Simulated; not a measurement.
**BAs: computed property card**

BAs:
```yaml
crystal:
  lattice:
    - [0.00000, 2.38556, 2.38556]
    - [2.38556, 0.00000, 2.38556]
    - [2.38556, 2.38556, 0.00000]
  atoms:
    - { symbol: B, position: [0.75000, 0.75000, 0.75000] }
    - { symbol: As, position: [0.00000, 0.00000, 0.00000] }
```

Space group F-43m (No. 216), zinc blende; conventional cell a = 4.771 Å, b = 4.771 Å, c = 4.771 Å, α = 90.00°, β = 90.00°, γ = 90.00°.

Method: plane-wave PAW HSE06. Geometry: relaxed at this level of theory. Other levels are named where they apply.

Cell and energy:

| Property | Result |
|---|---|
| Volume per atom | 13.58 Å³ |
| Density | 5.24 g/cm³ |

Electronic structure:

| Property | Result |
|---|---|
| Band gap | 1.82 eV (indirect) |
| Valence-band maximum | at Γ |
| Conduction-band minimum | on the Γ–X line, 80 % of the way from Γ (6 equivalent valleys) |
| Smallest direct gap on the standard path | 4.12 eV |
| Gap with spin–orbit coupling | 1.75 eV (at the special points and the edges found without it) |

Mechanics:

| Item | Result |
|---|---|
| Bulk modulus (Birch–Murnaghan fit) | 146 GPa |
| Pressure derivative B′ | 4.0 |

Charges:

| Property | Value |
|---|---|
| Bader charges | B +0.20, As -0.20 e |

Measured values beside these (the calculation is for a static lattice, so differences also hold thermal and zero-point effects unless the basis says static lattice):

| quantity | measured | HSE06 | basis and source |
|---|---|---|---|
| gap (eV) | 1.82 | 1.82 (1.75 with spin–orbit coupling) | indirect, absorption edge; room temperature; sources disagree; as given in Joon Sang Kang, Man Li, Huan Wu et al., Applied Physics Letters (2019), arXiv:1911.11281 |
| a (Å) | 4.777 | 4.771 | room temperature; as given in M J Lucero, T M Henderson, G E Scuseria, Journal of Physics Condensed Matter (2012), arXiv:1111.4515 |
| B₀ (GPa) | 142 | 146 | temperature not stated; as given in PMC11618452 (zinc blende boron arsenide), quoting Tian et al. |

The HSE06 relaxation kept the symmetry of its start. The hybrid was solved on a coarse mesh, the path and, where they were found, the r²SCAN edge points; its band edges are the extreme levels among these. Spin–orbit coupling is left out wherever it is not named.

Potentials: the earlier of the program's two PAW sets. The files were generated under PBE; for other functionals the program regenerates the frozen cores, and for LDA and PBEsol the local potential too.
